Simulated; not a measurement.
ZrB₂ in space group P6/mmm (No. 191; Zr on 1a, B on 2d), PBE (plane waves, PAW), all energies at zero smearing, with the estimated change up to a 700 eV cutoff added, with one set of potentials and settings (totals compare only within such a set). Cell of 3 atoms (1 Zr, 2 B): -4498.749 eV.

```csv
element,reference phase,E (eV/atom)
Zr,"P6_3/mmc, 2 atoms in the cell",-4183.8611
B,"R-3m, 12 atoms in the cell",-155.9170
```

Formation energy per atom, worked out: (-4498.749 − 1×(-4183.8611) − 2×(-155.9170))/3 = -1.018 eV/atom (-98 kJ per mol of atoms), at 0 K, without zero-point energy or fitted corrections.

Measured, for comparison: ΔH_f (eV/atom) -1.11 [room temperature; 298 K; as given in Amanda Wang, Ryan Kingsbury, Matthew McDermott et al., Scientific Reports (2021), doi:10.1038/s41598-021-94550-5] against -1.02. The calculation is for a static lattice.

Symmetry was held in the PBE relaxation. No spin polarisation was allowed. The references are the lowest solids computed at this level, not always the standard phases.

Potentials: the earlier of the program's two PAW sets.
